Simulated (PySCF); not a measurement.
C₂H₆S, triplet, at the geometry of the source list (a higher spin typed on purpose: for a closed-shell molecule this is an excited state); B3LYP/def2-SVP (PySCF).

Input for PySCF:
```python
from pyscf import gto, scf, dft

mol = gto.M(
    atom='''
C     1.28920000    0.41960000    0.22650000
S     0.02880000    0.52940000   -1.07260000
C    -1.28860000   -0.40750000   -0.25100000
H     1.53640000   -0.62310000    0.40600000
H     2.16240000    0.95180000   -0.13410000
H     0.91720000    0.88640000    1.13440000
H    -0.94620000   -1.41970000   -0.05390000
H    -2.13390000   -0.42670000   -0.92980000
H    -1.56550000    0.08980000    0.67460000
''',
    basis='def2-svp',
    spin=2,
    verbose=4,
)

mf = dft.UKS(mol)
mf.xc = 'b3lyp'
mf.conv_tol_grad = 1e-7
mf.kernel()
```

**Question.** Predict the main parts of the log of this PySCF run.

**Answer.** 
```
PySCF version 2.14.0

[INPUT] verbose = 4
[INPUT] num. atoms = 9
[INPUT] num. electrons = 34
[INPUT] charge = 0
[INPUT] spin (= nelec alpha-beta = 2S) = 2
[INPUT] symmetry False subgroup None
[INPUT] Mole.unit = angstrom
[INPUT] Symbol           X                Y                Z      unit          X                Y                Z       unit  Magmom
[INPUT]  1 C      1.289200000000   0.419600000000   0.226500000000 AA    2.436234919789   0.792929081867   0.428022967214 Bohr   0.0
[INPUT]  2 S      0.028800000000   0.529400000000  -1.072600000000 AA    0.054424112387   1.000421010345  -2.026920241208 Bohr   0.0
[INPUT]  3 C     -1.288600000000  -0.407500000000  -0.251000000000 AA   -2.435101084115  -0.770063395760  -0.474321257266 Bohr   0.0
[INPUT]  4 H      1.536400000000  -0.623100000000   0.406000000000 AA    2.903375217782  -1.177488348216   0.767228806573 Bohr   0.0
[INPUT]  5 H      2.162400000000   0.951800000000  -0.134100000000 AA    4.086343771759   1.798641325361  -0.253412273304 Bohr   0.0
[INPUT]  6 H      0.917200000000   0.886400000000   1.134400000000 AA    1.733256801451   1.675053236814   2.143705315707 Bohr   0.0
[INPUT]  7 H     -0.946200000000  -1.419700000000  -0.053900000000 AA   -1.788058859063  -2.682844179045  -0.101856238114 Bohr   0.0
[INPUT]  8 H     -2.133900000000  -0.426700000000  -0.929800000000 AA   -4.032486577209  -0.806346137352  -1.757067350621 Bohr   0.0
[INPUT]  9 H     -1.565500000000   0.089800000000   0.674600000000 AA   -2.958366248007   0.169697405986   1.274809243632 Bohr   0.0

nuclear repulsion = 110.978209924772
number of shells = 38
number of NR pGTOs = 126
number of NR cGTOs = 76
basis = def2-svp
ecp = {}

******** <class 'pyscf.dft.uks.UKS'> ********
method = UKS
initial guess = minao
damping factor = 0
level_shift factor = 0
DIIS = <class 'pyscf.scf.diis.CDIIS'>
diis_start_cycle = 1
diis_space = 8
diis_damp = 0
SCF conv_tol = 1e-09
SCF conv_tol_grad = 1e-07
SCF max_cycles = 50
direct_scf = True
direct_scf_tol = 1e-13
number electrons alpha = 18  beta = 16
XC library pyscf.dft.libxc version 7.1.2
    S. Lehtola, C. Steigemann, M. J. T. Oliveira, and M. A. L. Marques,  SoftwareX 7, 1–5 (2018)
XC functionals = b3lyp
    P. J. Stephens, F. J. Devlin, C. F. Chabalowski, and M. J. Frisch,  J. Phys. Chem. 98, 11623 (1994)
radial grids:
    Treutler-Ahlrichs [JCP 102, 346 (1995); DOI:10.1063/1.469408] (M4) radial grids

becke partition: Becke, JCP 88, 2547 (1988); DOI:10.1063/1.454033
pruning grids: <function nwchem_prune>
grids dens level: 3
symmetrized grids: False
atomic radii adjust function: <function treutler_atomic_radii_adjust>
small_rho_cutoff = 0
tot grids = 105968
init E= -477.847352404993

cycle= 1 E= -477.613479210831  delta_E= 0.234  |g|= 0.231  |ddm|= 4.48

cycle= 2 E= -477.609943964734  delta_E= 0.00354  |g|= 0.25  |ddm|= 2.11

cycle= 3 E= -477.643820822666  delta_E= -0.0339  |g|= 0.028  |ddm|= 1.24

cycle= 4 E= -477.644290227819  delta_E= -0.000469  |g|= 0.00672  |ddm|= 0.117

cycle= 5 E= -477.644325525066  delta_E= -3.53e-05  |g|= 0.00246  |ddm|= 0.019

cycle= 6 E= -477.644329498112  delta_E= -3.97e-06  |g|= 0.000651  |ddm|= 0.026

cycle= 7 E= -477.644329851682  delta_E= -3.54e-07  |g|= 0.000143  |ddm|= 0.00313

cycle= 8 E= -477.644329876291  delta_E= -2.46e-08  |g|= 3.48e-05  |ddm|= 0.00258

cycle= 9 E= -477.644329878303  delta_E= -2.01e-09  |g|= 1e-05  |ddm|= 0.000592

cycle= 10 E= -477.644329878361  delta_E= -5.8e-11  |g|= 9.92e-06  |ddm|= 8.35e-05

cycle= 11 E= -477.644329878414  delta_E= -5.34e-11  |g|= 2.42e-06  |ddm|= 4.72e-05

cycle= 12 E= -477.644329878423  delta_E= -9.32e-12  |g|= 5.6e-07  |ddm|= 9.33e-06

cycle= 13 E= -477.644329878418  delta_E= 5.57e-12  |g|= 1.83e-07  |ddm|= 4.79e-06

cycle= 14 E= -477.644329878421  delta_E= -2.96e-12  |g|= 3.65e-08  |ddm|= 9.51e-07

Extra cycle  E= -477.64432987842  delta_E= 6.82e-13  |g|= 2.98e-08  |ddm|= 3.04e-07
converged SCF energy = -477.64432987842  <S^2> = 2.0031442  2S+1 = 3.0020954
```
